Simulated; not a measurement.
**TaCuN$_{2}$: computed property card**

TaCuN2:
```xyz
4
Lattice="1.5505 0.8952 5.7263 -1.5505 0.8952 5.7263 0.0000 -1.7904 5.7263" Properties=species:S:1:pos:R:3 pbc="T T T"
Ta     0.0000     0.0000     8.5894
Cu     0.0000     0.0000     0.0000
N      0.0000     0.0000     1.8093
N      0.0000     0.0000    15.3695
```

Space group R-3m (No. 166); conventional cell a = b = 3.1011 Å, c = 17.1788 Å, α = β = 90.00°, γ = 120.00°.

Method: plane-wave PAW LDA. Structure relaxed to zero pressure with the same functional. Other levels are named where they apply.

Cell and energy:

```
Item                                                           Value
-----------------------------------------------------  -------------
Volume per atom                                             11.92 Å³
Density                                                   9.49 g/cm³
Formation energy from the elements (no fitted shifts)  -0.73 eV/atom
```

Electronic structure:

```
Quantity                                                                 Result
----------------------------------------  -------------------------------------
Band gap                                                     0.32 eV (indirect)
Valence-band maximum                                                       at T
Conduction-band minimum                             at L (3 equivalent valleys)
Smallest direct gap on the standard path                                0.76 eV
Electron effective mass                   0.14, 0.30, 1.9 mₑ (principal values)
```

Dielectric response:

```
Quantity                                                                         Result
--------------------------------------------------------  -----------------------------
Electronic dielectric constant ε∞ (DFPT)                      17.7 (xx = yy), 14.4 (zz)
Static dielectric constant ε0 (ions relaxed, cell fixed)       129 (xx = yy), 20.3 (zz)
Born charges (a third of the trace)                       Ta +7.83, Cu +0.36, N -4.10 e
```

Phonons:

```
Item                                                                 Value
--------------------------------------------------  ----------------------
Highest zone-centre frequency (without LO–TO term)               813 cm^-1
Zone-centre stability                               no imaginary mode at Γ
```

Measured values beside these (the calculation is for a static lattice, so differences also hold thermal and zero-point effects unless the basis says static lattice):

| quantity | measured | LDA | basis and source |
|---|---|---|---|
| gap (eV) | 1.50 | 0.32 (no spin–orbit coupling) | optical gap; temperature not stated; phase assumed; as given in Minghui Yang, Andriy Zakutayev, Julien Vidal et al., Energy & Environmental Science (2013), doi:10.1039/c3ee40621k |

The first step of the workflow began from a Materials Project structure, measured or hypothetical; the Crystallography Open Database files this formula in space group No. 166, but the cells were not matched. Its standing as an ambient phase is unchecked. The LDA relaxation kept the symmetry of its start. No spin polarisation was allowed. The references are the lowest solids computed at this level, not always the standard phases (solids in place of the gases). Scalar-relativistic: spin–orbit coupling is off unless named, which matters more the heavier the elements.

Potentials: the later of the program's two PAW sets.
